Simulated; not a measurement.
## Data sheet: SnO$_{2}$ (DFT)

SnO₂:
```xyz
12
Lattice="-3.2001 3.3648 3.3648 3.2001 -3.3648 3.3648 3.2001 3.3648 -3.3648" Properties=species:S:1:pos:R:3 pbc="T T T"
Sn     0.0000     5.0473     1.6822
Sn     3.2001    -1.6824     1.6827
Sn     1.6000     1.6824     1.6824
Sn    -1.6000     1.6824     1.6824
O      1.6002     1.6824    -0.3762
O      1.5998     1.6824     3.7411
O      4.7999     1.6824    -0.3762
O     -1.5998     1.6824     3.7411
O      3.2001     2.9886     1.6827
O      0.0000     0.3762     1.6822
O      3.2001     0.3762     1.6827
O      0.0000     2.9886     1.6822
```

Space group P4_2/mnm (No. 136), rutile; conventional cell a = 4.759 Å, b = 4.759 Å, c = 3.200 Å, α = 90.00°, β = 90.00°, γ = 90.00°.

Method: r²SCAN in a plane-wave PAW code. Geometry: relaxed at this level of theory. Other levels are named where they apply.

### Cell and energy

```json
{
  "volume_per_atom": "12.08 Å³",
  "density": "6.91 g/cm³",
  "Formation energy from the elements (no fitted shifts)": "-1.84 eV/atom"
}
```

### Electronic structure

```json
{
 "band_gap": "1.79 eV (direct)",
 "valence_band_maximum": "at Γ",
 "conduction_band_minimum": "at Γ",
 "electron_effective_mass": "0.19, 0.23, 0.23 mₑ (principal values)",
 "Electron effective mass with spin–orbit coupling": "0.19, 0.23, 0.23 mₑ (principal values)",
 "hole_effective_mass": "1.3, 1.3, 1.7 mₑ (principal values)",
 "Hole effective mass with spin–orbit coupling": "1.3, 1.3, 1.7 mₑ (principal values)",
 "HSE06 gap on the r²SCAN cell": "2.85 eV",
 "Gap with spin–orbit coupling": "1.80 eV"
}
```

### Mechanics

```json
{
  "Bulk modulus (Birch–Murnaghan fit)": "200 GPa",
  "Pressure derivative B′": "5.3",
  "mechanical_stability": "stable (all eigenvalues of C positive)",
  "hill_bulk_and_shear_moduli": "207 and 98.3 GPa",
  "Young's modulus": "255 GPa",
  "Poisson's ratio": "0.29",
  "debye_temperature_from_the_elastic_constants": "546 K"
}
```

### Dielectric response

```json
{
  "Electronic dielectric constant ε∞ (DFPT)": "4.36 (xx), 4.01 (yy), 4.00 (zz)",
  "Static dielectric constant ε0 (ions relaxed, cell fixed)": "9.66 (xx), 11.9 (yy), 12.0 (zz)",
  "Born charges (a third of the trace)": "Sn +4.27 to +4.28, O -2.14 e"
}
```

### Phonons

```json
{
  "Highest zone-centre frequency (without LO–TO term)": "763 cm⁻¹",
  "zone_centre_stability": "no imaginary mode at Γ"
}
```

### Charges

```json
{
  "bader_charges": "Sn +2.62, O -1.31 e"
}
```

Measured values beside these (the calculation is for a static lattice, so differences also hold thermal and zero-point effects unless the basis says static lattice):

```tsv
quantity	measured	r²SCAN	basis and source
a (Å)	4.737	4.759	room temperature; as given in Zenji Hiroi, Progress in Solid State Chemistry (2015), arXiv:1503.02262
c (Å)	3.186	3.200	room temperature; as given in Zenji Hiroi, Progress in Solid State Chemistry (2015), arXiv:1503.02262
ε∞	4.06	4.12	temperature not stated; as given in Jiangang He, Cesare Franchini, Journal of Physics Condensed Matter (2017), arXiv:1706.08159
K_Hill (GPa)	212	207	temperature not stated; as given in Cormac Toher, Corey Oses, Jose J. Plata et al., Physical Review Materials (2017), arXiv:1611.05714
```

Symmetry was held in the r²SCAN relaxation. Point labels and valley counts follow the cell and symmetry of the run, lower than the named group. The references are the lowest solids computed at this level, not always the standard phases (solids in place of the gases). Spin–orbit coupling is left out wherever it is not named.

Potentials: the earlier of the program's two PAW sets. The files were generated under PBE; for other functionals the program regenerates the frozen cores, and for LDA and PBEsol the local potential too.
